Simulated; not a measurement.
# BSi2+ (quintet): correlated methods under varied settings

What do other methods and options give for BSi2+ (quintet) at this geometry, and how long do they take?

The runs use an electronic-structure code, Gaussian basis; the settings change from run to run.

20 further runs of the same task are left out: 9 that didn't finish, 11 set aside as unsound or not needed. Runs told in other sessions of the task aren't counted.

## Step 1: The geometry

The geometry is a PBE0/def2-TZVP stationary point (not a proven minimum) of the parent state, kept for this charge and spin.

3 atoms, charge 1, spin multiplicity 5.

Atoms are counted from 1 here; the program's logs count them from 0.

Bond lengths: Si1–B2 1.955 Å, B2–Si3 1.955 Å. Angles: Si1–B2–Si3 180.0°.

As a file:

```xyz
3

Si    0.0000    0.0000    1.9545
B     0.0000    0.0000    0.0000
Si    0.0000    0.0000   -1.9545
```

## Step 2: MP2 on ROHF/def2-SVP

in.yaml

```yaml
crystal:
  periodic: [false, false, false]
  atoms:
    - {symbol: Si, position_ang: [0.000000, 0.000000, 1.954501]}
    - {symbol: B, position_ang: [0.000000, 0.000000, 0.000000]}
    - {symbol: Si, position_ang: [0.000000, 0.000000, -1.954501]}
basis:
  gaussian: {orbitals: def2-SVP}
total_charge: 1
magnetization: {spin_polarized: false, initial_magnetization: 4}
correlation: {method: mp2, electrons: valence}
output: {forces: true}
```

Command:

```console
$ dft run in.yaml --threads 1 --pin off --events-out ev --progress --plain --max-ram 2393MiB
```

The log of the run:

```text
Functional definition: HF
  name "HF"
  cite "Fock, Z. Phys. 61, 126 (1930) doi:10.1007/BF01340294"
  parent pbe
  exchange = exact_x
  correlation = 0
480 factors; integrals over basis functions are off by at most 1.0e-3 eV
mean field evaluation 1: about -16376.7570 eV, gradient 1.1e1 eV
mean field evaluation 2: about -16376.7809 eV, gradient 1.1e1 eV
mean field evaluation 4: about -16377.6373 eV, gradient 2.1e0 eV
mean field evaluation 8: about -16377.6929 eV, gradient 1.3e-1 eV
mean field evaluation 16: about -16377.6936 eV, gradient 2.9e-3 eV
mean field evaluation 32: about -16377.9864 eV, gradient 1.7e-1 eV
mean field evaluation 64: about -16376.2578 eV, gradient 7.9e-5 eV
mean field evaluation 96: about -16377.6895 eV, gradient 2.2e0 eV
mean field evaluation 128: about -16376.1571 eV, gradient 2.0e0 eV
mean field evaluation 160: about -16377.6936 eV, gradient 7.3e-6 eV
mean field -16377.98747894 eV, -601.8799384523 hartree, gradient 2.0e-6 eV, S^2 6.000000; 13 other end points of the search recorded, 0 dependent functions left out
mean field evaluation 192: about -16378.1062 eV, gradient 2.8e-2 eV
mean field evaluation 224: about -16378.0760 eV, gradient 7.7e-1 eV
mean field evaluation 256: about -16376.7864 eV, gradient 1.3e0 eV
mean field evaluation 288: about -16376.4010 eV, gradient 1.2e-2 eV
11 core orbitals not correlated: weight in the atoms' cores, before any rotation towards them, 1.000 or more for the frozen orbitals, at most 0.000 for the correlated occupied ones
reference -16377.98747894 eV, -601.8799384523 hartree; 7, 3 occupied and 32, 36 virtual orbitals, 480 factors
second order -4.35490781 eV of doubles, -0.06302712 eV of singles
the calculation of the forces begins
WARN: the results are in doubt because the forces break the atoms' symmetry
Total energy: -16382.40541387 eV, -602.0422945663 hartree
Atom 0 at     0.000000     0.000000     1.954501 Å, force    -0.000000     0.000000     0.322523 eV/Å
Atom 1 at     0.000000     0.000000     0.000000 Å, force     0.000000    -0.000000     0.061974 eV/Å
Atom 2 at     0.000000     0.000000    -1.954501 Å, force    -0.000000    -0.000000    -0.384497 eV/Å
Dipole moment:     0.000000     0.000000     0.375067 e Å
In doubt: the forces break the atoms' symmetry
```

Run time: 4.2 s. Hardware: 1 thread of Intel Xeon Platinum 8488C, shared host.

The program marks this result as in doubt; its last lines say why.

## Step 3: HF (ROHF)/cc-pVDZ

Edit in.yaml of step 2 so:

```diff
@@ -7,6 +7,6 @@
 basis:
-  gaussian: {orbitals: def2-SVP}
+  gaussian: {orbitals: cc-pVDZ}
 total_charge: 1
 magnetization: {spin_polarized: false, initial_magnetization: 4}
-correlation: {method: mp2, electrons: valence}
-output: {forces: true}
+hamiltonian: {xc: hf}
+output: {orbitals: {seedname: orbitals}}
```

Launched as before.

The log of the run:

```text
Functional definition: HF
  name "HF"
  cite "Fock, Z. Phys. 61, 126 (1930) doi:10.1007/BF01340294"
  parent pbe
  exchange = exact_x
  correlation = 0
503 factors; integrals over basis functions are off by at most 9.8e-4 eV
mean field evaluation 1: about -16382.4628 eV, gradient 1.1e1 eV
mean field evaluation 2: about -16382.6656 eV, gradient 1.1e1 eV
mean field evaluation 4: about -16383.5239 eV, gradient 2.1e0 eV
mean field evaluation 8: about -16383.5833 eV, gradient 1.4e-1 eV
mean field evaluation 16: about -16383.5841 eV, gradient 3.3e-3 eV
mean field evaluation 32: about -16383.8133 eV, gradient 2.0e-1 eV
mean field evaluation 64: about -16383.6939 eV, gradient 7.8e-1 eV
mean field evaluation 96: about -16380.8030 eV, gradient 4.1e0 eV
mean field evaluation 128: about -16377.1688 eV, gradient 2.0e1 eV
mean field evaluation 160: about -16381.9691 eV, gradient 1.2e-1 eV
mean field evaluation 192: about -16374.8101 eV, gradient 1.5e1 eV
mean field -16383.81433872 eV, -602.0940715999 hartree, gradient 1.7e-5 eV, S^2 6.000000; 3 other end points of the search recorded, 0 dependent functions left out
reference -16383.81433872 eV, -602.0940715999 hartree; 18, 14 occupied and 32, 36 virtual orbitals, 503 factors
Total energy: -16383.81433872 eV, -602.0940715999 hartree
```

Run time: 1.4 s. Hardware: 1 thread of Intel Xeon Platinum 8488C, shared host.

## Step 4: CCSDT(Q)/STO-3G

Edit in.yaml of step 3 so:

```diff
@@ -7,6 +7,6 @@
 basis:
-  gaussian: {orbitals: cc-pVDZ}
+  gaussian: {orbitals: STO-3G}
 total_charge: 1
 magnetization: {spin_polarized: false, initial_magnetization: 4}
-hamiltonian: {xc: hf}
-output: {orbitals: {seedname: orbitals}}
+hamiltonian: {xc: {name: PBE0}}
+correlation: {method: ccsdt_q, electrons: outside_noble_gas}
```

The command is unchanged.

The log of the run:

```text
Functional definition: PBE0
  name "PBE0"
  cite "Adamo & Barone, J. Chem. Phys. 110, 6158 (1999) doi:10.1063/1.478522"
  cite "Perdew, Burke & Ernzerhof, Phys. Rev. Lett. 77, 3865 (1996) doi:10.1103/PhysRevLett.77.3865"
  parent pbe
  parameter a = 0.25
  parameter kappa = 0.804
  parameter beta = 0.06672455060314922
  exchange = (1 - a)*pbe_x(kappa = kappa, mu = beta*pi^2/3) + a*exact_x
  correlation = pbe_c(beta = beta)
383 factors; integrals over basis functions are off by at most 2.6e-8 eV
mean field evaluation 1: about -16218.2452 eV, gradient 1.6e1 eV
mean field evaluation 2: about -16218.2413 eV, gradient 1.6e1 eV
mean field evaluation 4: about -16219.7695 eV, gradient 1.2e0 eV
mean field evaluation 8: about -16219.7806 eV, gradient 6.9e-3 eV
mean field evaluation 16: about -16219.0750 eV, gradient 3.4e0 eV
mean field -16219.78055845 eV, -596.0659413609 hartree, gradient 1.4e-6 eV, S^2 6.000000; 3 other end points of the search recorded, 0 dependent functions left out
mean field evaluation 32: about -16195.4488 eV, gradient 1.9e0 eV
mean field evaluation 64: about -16195.6886 eV, gradient 1.5e-1 eV
mean field evaluation 96: about -16195.6921 eV, gradient 1.2e-2 eV
11 core orbitals not correlated: weight in the atoms' cores, before any rotation towards them, 0.999 or more for the frozen orbitals, at most 0.000 for the correlated occupied ones
reference -16195.07336833 eV, -595.1579688710 hartree; 7, 3 occupied and 5, 9 virtual orbitals, 383 factors
second order -3.00473155 eV of doubles, -0.15892484 eV of singles
cycle   1  -3.32744457 eV  change   -6.4e-1 eV  update   9.5e-2
cycle   2  -3.64548712 eV  change   -3.2e-1 eV  update   5.4e-2
cycle   3  -3.99106932 eV  change   -3.5e-1 eV  update   3.4e-2
cycle   4  -4.02408460 eV  change   -3.3e-2 eV  update   1.3e-2
cycle   5  -4.03483331 eV  change   -1.1e-2 eV  update   6.4e-3
cycle   6  -4.03840311 eV  change   -3.6e-3 eV  update   3.0e-3
cycle   7  -4.03321752 eV  change    5.2e-3 eV  update   1.3e-3
cycle   8  -4.03671373 eV  change   -3.5e-3 eV  update   7.7e-4
cycle   9  -4.03613446 eV  change    5.8e-4 eV  update   3.7e-4
cycle  10  -4.03576330 eV  change    3.7e-4 eV  update   1.5e-4
cycle  11  -4.03606297 eV  change   -3.0e-4 eV  update   6.9e-5
cycle  12  -4.03599394 eV  change    6.9e-5 eV  update   3.0e-5
cycle  13  -4.03598900 eV  change    4.9e-6 eV  update   1.4e-5
cycle  14  -4.03598044 eV  change    8.6e-6 eV  update   6.0e-6
cycle  15  -4.03598321 eV  change   -2.8e-6 eV  update   3.2e-6
cycle  16  -4.03598184 eV  change    1.4e-6 eV  update   1.5e-6
cycle  17  -4.03598230 eV  change   -4.7e-7 eV  update   7.3e-7
cycle  18  -4.03598193 eV  change    3.7e-7 eV  update   2.9e-7
perturbative correction -0.02922592 eV, -0.0010740328 hartree
WARN: these amplitudes may be one of several solutions (largest doubles amplitude 0.21, level shift 2.62 eV)
Total energy: -16199.13857618 eV, -595.3073625040 hartree
```

It took 3.9 s on 1 thread of Intel Xeon Platinum 8488C, shared host.

From the report: correlation -4.0652 eV; T1 0.010; largest double amplitude 0.21. The orbitals are Kohn-Sham ones, so correlation energy and T1 don't compare with those on Hartree-Fock orbitals. The report flags that the cluster equations may have other roots.

## Step 5: NEVPT2(6,5)/6-31G

in.yaml

```yaml
crystal:
  periodic: [false, false, false]
  atoms:
    - {symbol: Si, position_ang: [0.000000, 0.000000, 1.954501]}
    - {symbol: B, position_ang: [0.000000, 0.000000, 0.000000]}
    - {symbol: Si, position_ang: [0.000000, 0.000000, -1.954501]}
basis:
  gaussian: {orbitals: 6-31G}
total_charge: 1
magnetization: {spin_polarized: false, initial_magnetization: 4}
correlation: {method: sc_nevpt2, electrons: all, active_space: {window: {electrons: 6, orbitals: 5}, states: [{multiplicity: 5, weights: [1, 0.5, 0.5, 1]}], root: 3}}
accuracy: high
scf: {lower_state_search: full}
```

Launched as before.

The log of the run:

```text
Functional definition: HF
  name "HF"
  cite "Fock, Z. Phys. 61, 126 (1930) doi:10.1007/BF01340294"
  parent pbe
  exchange = exact_x
  correlation = 0
735 factors; integrals over basis functions are off by at most 2.9e-9 eV
mean field evaluation 1: about -16381.0468 eV, gradient 7.9e0 eV
mean field evaluation 2: about -16381.0541 eV, gradient 7.9e0 eV
mean field evaluation 4: about -16381.6582 eV, gradient 1.9e0 eV
mean field evaluation 8: about -16381.7145 eV, gradient 1.2e-3 eV
mean field evaluation 16: about -16381.7145 eV, gradient 9.6e-5 eV
mean field evaluation 32: about -16381.9433 eV, gradient 2.5e-2 eV
mean field evaluation 64: about -16381.7145 eV, gradient 2.4e-8 eV
mean field evaluation 96: about -16378.5232 eV, gradient 4.5e0 eV
mean field evaluation 128: about -16381.7135 eV, gradient 1.6e-1 eV
mean field evaluation 160: about -16346.4745 eV, gradient 7.2e1 eV
mean field evaluation 192: about -16350.8029 eV, gradient 6.2e1 eV
mean field evaluation 224: about -16381.9433 eV, gradient 3.0e-2 eV
mean field evaluation 256: about -16381.9013 eV, gradient 9.1e-1 eV
mean field evaluation 288: about -16350.3298 eV, gradient 5.7e1 eV
mean field -16381.94334275 eV, -602.0253137662 hartree, gradient 3.2e-8 eV, S^2 6.000000; 18 other end points of the search recorded, 0 dependent functions left out
reference -16381.71450649 eV, -602.0169041886 hartree; 18, 14 occupied and 17, 21 virtual orbitals, 735 factors
state -16381.54759322 eV, -602.0107702392 hartree
state -16379.84860150 eV, -601.9483334451 hartree
state -16379.62110316 eV, -601.9399730352 hartree
state -16379.50038034 eV, -601.9355365533 hartree
state -16381.54759322 eV, -602.0107702392 hartree; corrected -16385.08340803 eV, -602.1407090366 hartree
state -16379.84860150 eV, -601.9483334451 hartree; corrected -16383.63110801 eV, -602.0873379955 hartree
state -16379.62110316 eV, -601.9399730352 hartree; corrected -16383.54498739 eV, -602.0841731210 hartree
state -16379.50038034 eV, -601.9355365533 hartree; corrected -16383.34032467 eV, -602.0766519046 hartree
Total energy: -16383.34032467 eV, -602.0766519046 hartree
```

Wall time 2.8 s (1 thread of Intel Xeon Platinum 8488C, shared host).

From the report: 1 determinant; active occupations (of the averaged states) 1.33, 1.33, 1.17, 1.17, 1.00.

(Part 1 of 2 ends here.)
